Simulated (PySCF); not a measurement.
**NH3 (ammonia): revPBE/def2-TZVPPD**

What is the energy change on altering one bond length of NH3 (ammonia) at revPBE/def2-TZVPPD? Input form: a Python script.

The calculation is run with PySCF 2.14.0.

3 further runs of the same task are left out: 3 set aside as unsound or not needed.

**Measured values to compare with.**

From NIST CCCBDB, for the gas: dipole moment 1.47 D.

The runs below are set against these values where they give the same quantity.

**1. Starting point**

NH3 has 4 atoms, charge 0, and is taken as a singlet. SMILES: `N`. Geometry: relaxed at PBE0-D4/def2-TZVP.

Bond lengths: N1–H2 1.013 Å, N1–H3 1.013 Å, N1–H4 1.013 Å. Angles: H2–N1–H3 107.1°, H2–N1–H4 107.1°, H3–N1–H4 107.1°.

**2. The energy at revPBE/def2-TZVPPD**

Contents of job.py:

```python
# N
from pyscf import gto, dft

molecule = gto.M(
    atom=[
    ('N', (-0.069910, 0.249470, 0.110930)),
    ('H', (0.490470, -0.301820, 0.749180)),
    ('H', (-0.887480, -0.301940, -0.118910)),
    ('H', (0.466920, 0.354280, -0.741200)),
],
    charge=0,
    max_memory=1860,
    verbose=4,
    basis='def2-tzvppd',
)

calc0 = dft.RKS(molecule, xc='revpbe')
calc0.conv_tol = 1e-10
calc0.grids.level = 5
calc0.kernel()
if not calc0.converged:
    calc0 = calc0.newton().run(calc0.mo_coeff, calc0.mo_occ)

e_tot = calc0.e_tot
print('Final energy', e_tot)
```

On the command line:

```sh
$ OMP_NUM_THREADS=1 python job.py
```

The program printed:

```text
PySCF version 2.14.0

[INPUT] num. atoms = 4
[INPUT] num. electrons = 10
[INPUT] charge = 0
[INPUT] spin (= nelec alpha-beta = 2S) = 0
[INPUT] symmetry False subgroup None
[INPUT] Mole.unit = angstrom
[INPUT] Symbol           X                Y                Z      unit          X                Y                Z       unit  Magmom
[INPUT]  1 N     -0.069910000000   0.249470000000   0.110930000000 AA   -0.132110753368   0.471429976295   0.209627318998 Bohr   0.0
[INPUT]  2 H      0.490470000000  -0.301820000000   0.749180000000 AA    0.926853972315  -0.570357138916   1.415745018002 Bohr   0.0
[INPUT]  3 H     -0.887480000000  -0.301940000000  -0.118910000000 AA   -1.677094141029  -0.570583906051  -0.224707333472 Bohr   0.0
[INPUT]  4 H      0.466920000000   0.354280000000  -0.741200000000 AA    0.882350922082   0.669492171411  -1.400665003528 Bohr   0.0

nuclear repulsion = 11.9495390170729
number of shells = 34
number of NR pGTOs = 109
number of NR cGTOs = 88
basis = def2-tzvppd
ecp = {}

******** <class 'pyscf.dft.rks.RKS'> ********
method = RKS
initial guess = minao
damping factor = 0
level_shift factor = 0
DIIS = <class 'pyscf.scf.diis.CDIIS'>
diis_start_cycle = 1
diis_space = 8
diis_damp = 0
SCF conv_tol = 1e-10
SCF conv_tol_grad = None
SCF max_cycles = 50
direct_scf = True
direct_scf_tol = 1e-13
XC library pyscf.dft.libxc version 7.0.0
    S. Lehtola, C. Steigemann, M. J.T. Oliveira, and M. A.L. Marques.,  SoftwareX 7, 1–5 (2018)
XC functionals = revpbe
    Y. Zhang and W. Yang.,  Phys. Rev. Lett. 80, 890 (1998)
    J. P. Perdew, K. Burke, and M. Ernzerhof.,  Phys. Rev. Lett. 77, 3865 (1996)
    J. P. Perdew, K. Burke, and M. Ernzerhof.,  Phys. Rev. Lett. 78, 1396 (1997)
radial grids:
    Treutler-Ahlrichs [JCP 102, 346 (1995); DOI:10.1063/1.469408] (M4) radial grids

becke partition: Becke, JCP 88, 2547 (1988); DOI:10.1063/1.454033
pruning grids: <function nwchem_prune>
grids dens level: 5
symmetrized grids: False
atomic radii adjust function: <function treutler_atomic_radii_adjust>
small_rho_cutoff = 0
Set gradient conv threshold to 1e-05
Initial guess from minao.
tot grids = 112736
init E= -56.4618859157237
  HOMO = -0.31982103833284  LUMO = -0.0262541531163123  gap/eV = 7.98836
cycle= 1 E= -56.522361798383  delta_E= -0.0605  |g|= 0.458  |ddm|= 1.12
  HOMO = -0.108415428859104  LUMO = 0.00488372635126666  gap/eV = 3.08303
cycle= 2 E= -56.384738164705  delta_E= 0.138  |g|= 0.894  |ddm|= 0.719
  HOMO = -0.227919554945053  LUMO = -0.0143523173744029  gap/eV = 5.81146
cycle= 3 E= -56.5695017631601  delta_E= -0.185  |g|= 0.0173  |ddm|= 0.494
  HOMO = -0.223566427255292  LUMO = -0.0128197171325155  gap/eV = 5.73471
cycle= 4 E= -56.5695677616154  delta_E= -6.6e-05  |g|= 0.00547  |ddm|= 0.0203
  HOMO = -0.223468381703313  LUMO = -0.0131428593730192  gap/eV = 5.72325
cycle= 5 E= -56.5695740926912  delta_E= -6.33e-06  |g|= 0.000632  |ddm|= 0.00329
  HOMO = -0.22359925195142  LUMO = -0.0131753659136393  gap/eV = 5.72593
cycle= 6 E= -56.5695741948984  delta_E= -1.02e-07  |g|= 4.89e-05  |ddm|= 0.000638
  HOMO = -0.223589558293526  LUMO = -0.0131738318576851  gap/eV = 5.72570
cycle= 7 E= -56.5695741955487  delta_E= -6.5e-10  |g|= 1.16e-06  |ddm|= 3.22e-05
  HOMO = -0.223589231054497  LUMO = -0.0131737463686221  gap/eV = 5.72570
cycle= 8 E= -56.5695741955494  delta_E= -7.67e-13  |g|= 2.08e-07  |ddm|= 5.72e-06
  HOMO = -0.223589354507482  LUMO = -0.0131737703872687  gap/eV = 5.72570
Extra cycle  E= -56.5695741955496  delta_E= -1.56e-13  |g|= 4.05e-07  |ddm|= 3.84e-07
converged SCF energy = -56.5695741955496
Final energy -56.56957419554959
```

Run time: 4.5 s. Hardware: 1 thread of Arm Neoverse V2, shared host; peak memory 0.4 GiB.

**3. The distorted shape**

Contents of run.py:

```python
from pyscf import gto, dft

mol = gto.M(
    atom='''
N       -0.338349       0.197060       0.537033
H        0.222031      -0.354230       1.175283
H       -1.155919      -0.354350       0.307193
H        0.466920       0.354280      -0.741200
''',
    max_memory=1860,
    basis='def2-tzvppd',
    spin=0,
    verbose=4,
)

myscf = dft.RKS(mol)
myscf.xc = 'revpbe'
myscf.conv_tol = 1e-10
myscf.grids.level = 5
myscf.kernel()
if not myscf.converged:
    myscf = myscf.newton().run(myscf.mo_coeff, myscf.mo_occ)

energy = myscf.e_tot
print('E = %.10f Eh' % energy)
```

On the command line:

```sh
$ OMP_NUM_THREADS=1 python run.py
```

The program printed:

```text
PySCF version 2.14.0

[INPUT] num. atoms = 4
[INPUT] num. electrons = 10
[INPUT] charge = 0
[INPUT] spin (= nelec alpha-beta = 2S) = 0
[INPUT] symmetry False subgroup None
[INPUT] Mole.unit = angstrom
[INPUT] Symbol           X                Y                Z      unit          X                Y                Z       unit  Magmom
[INPUT]  1 N     -0.338349000000   0.197060000000   0.537033000000 AA   -0.639386944520   0.372389430107   1.014845289854 Bohr   0.0
[INPUT]  2 H      0.222031000000  -0.354230000000   1.175283000000 AA    0.419577781163  -0.669397685105   2.220962988857 Bohr   0.0
[INPUT]  3 H     -1.155919000000  -0.354350000000   0.307193000000 AA   -2.184370332181  -0.669624452240   0.580510637384 Bohr   0.0
[INPUT]  4 H      0.466920000000   0.354280000000  -0.741200000000 AA    0.882350922082   0.669492171411  -1.400665003528 Bohr   0.0

nuclear repulsion = 10.5944755585626
number of shells = 34
number of NR pGTOs = 109
number of NR cGTOs = 88
basis = def2-tzvppd
ecp = {}

******** <class 'pyscf.dft.rks.RKS'> ********
method = RKS
initial guess = minao
damping factor = 0
level_shift factor = 0
DIIS = <class 'pyscf.scf.diis.CDIIS'>
diis_start_cycle = 1
diis_space = 8
diis_damp = 0
SCF conv_tol = 1e-10
SCF conv_tol_grad = None
SCF max_cycles = 50
direct_scf = True
direct_scf_tol = 1e-13
XC library pyscf.dft.libxc version 7.0.0
    S. Lehtola, C. Steigemann, M. J.T. Oliveira, and M. A.L. Marques.,  SoftwareX 7, 1–5 (2018)
XC functionals = revpbe
    Y. Zhang and W. Yang.,  Phys. Rev. Lett. 80, 890 (1998)
    J. P. Perdew, K. Burke, and M. Ernzerhof.,  Phys. Rev. Lett. 77, 3865 (1996)
    J. P. Perdew, K. Burke, and M. Ernzerhof.,  Phys. Rev. Lett. 78, 1396 (1997)
radial grids:
    Treutler-Ahlrichs [JCP 102, 346 (1995); DOI:10.1063/1.469408] (M4) radial grids

becke partition: Becke, JCP 88, 2547 (1988); DOI:10.1063/1.454033
pruning grids: <function nwchem_prune>
grids dens level: 5
symmetrized grids: False
atomic radii adjust function: <function treutler_atomic_radii_adjust>
small_rho_cutoff = 0
Set gradient conv threshold to 1e-05
Initial guess from minao.
tot grids = 112736
init E= -56.3010560717021
  HOMO = -0.295252965568103  LUMO = -0.0885139358012736  gap/eV = 5.62566
cycle= 1 E= -56.4383493041877  delta_E= -0.137  |g|= 0.444  |ddm|= 1.08
  HOMO = -0.107762687247408  LUMO = -0.0294960189682882  gap/eV = 2.12974
cycle= 2 E= -56.0976037876122  delta_E= 0.341  |g|= 1.15  |ddm|= 0.876
  HOMO = -0.230143218536917  LUMO = -0.0796205095889846  gap/eV = 4.09593
cycle= 3 E= -56.4914036153586  delta_E= -0.394  |g|= 0.0456  |ddm|= 0.717
  HOMO = -0.226294908743007  LUMO = -0.0806151590329378  gap/eV = 3.96415
cycle= 4 E= -56.4919416054871  delta_E= -0.000538  |g|= 0.0231  |ddm|= 0.0521
  HOMO = -0.225607549379305  LUMO = -0.079188639241508  gap/eV = 3.98426
cycle= 5 E= -56.4921325732488  delta_E= -0.000191  |g|= 0.00262  |ddm|= 0.0202
  HOMO = -0.225801802624233  LUMO = -0.079829596624208  gap/eV = 3.97211
cycle= 6 E= -56.4921349820844  delta_E= -2.41e-06  |g|= 0.000894  |ddm|= 0.00289
  HOMO = -0.225839546168999  LUMO = -0.0797429087820873  gap/eV = 3.97549
cycle= 7 E= -56.4921352557581  delta_E= -2.74e-07  |g|= 5.27e-05  |ddm|= 0.00064
  HOMO = -0.225829039377935  LUMO = -0.0797318737355255  gap/eV = 3.97551
cycle= 8 E= -56.4921352565347  delta_E= -7.77e-10  |g|= 1.73e-05  |ddm|= 6.05e-05
  HOMO = -0.225827754398274  LUMO = -0.0797323844680022  gap/eV = 3.97546
cycle= 9 E= -56.4921352566485  delta_E= -1.14e-10  |g|= 2.05e-06  |ddm|= 1.5e-05
  HOMO = -0.225827859229014  LUMO = -0.0797323344428094  gap/eV = 3.97546
cycle= 10 E= -56.4921352566505  delta_E= -1.96e-12  |g|= 1.06e-07  |ddm|= 1.79e-06
  HOMO = -0.225827867421415  LUMO = -0.0797323711073119  gap/eV = 3.97546
Extra cycle  E= -56.4921352566505  delta_E= -1.42e-14  |g|= 2e-07  |ddm|= 2.5e-07
converged SCF energy = -56.4921352566505
E = -56.4921352567 Eh
```

Wall time 5.1 s (1 thread of Arm Neoverse V2, shared host); peak memory 0.4 GiB.

**4. Outcome**

At revPBE/def2-TZVPPD:

```
                                                         quantity         value
                                        first shape: total energy  -56.56957 Eh
                                       first shape: dipole moment        1.45 D
                                         first shape: HOMO energy      -6.08 eV
                                         first shape: LUMO energy      -0.36 eV
                                       first shape: HOMO–LUMO gap       5.73 eV
                                    distorted shape: total energy  -56.49214 Eh
                                   distorted shape: dipole moment        1.32 D
                                     distorted shape: HOMO energy      -6.15 eV
                                     distorted shape: LUMO energy      -2.17 eV
                                   distorted shape: HOMO–LUMO gap       3.98 eV
energy change with the N1–H4 bond stretched from 1.013 to 1.519 Å      2.107 eV
```

What this shows: One bond (distorted shape) is far stretched, which a spin-restricted single reference describes badly; a broken-symmetry solution may lie lower. With the N1–H4 bond stretched from 1.013 to 1.519 Å the energy rises by 2.11 eV (203 kJ/mol). The first shape isn't relaxed at this level, so the change isn't measured from a minimum. A restricted reference can't describe the breaking bond well at this length. Mulliken charges (first shape) run from -0.25 on N1 to +0.08 on H2; in a basis this large or diffuse they mean little. Experiment gives 1.47 D for the dipole moment (NIST CCCBDB), so the computed value is 0.02 D (1.7 %) too low. Mulliken charges (distorted shape) run from -0.30 on N1 to +0.12 on H4; in a basis this large or diffuse they mean little.
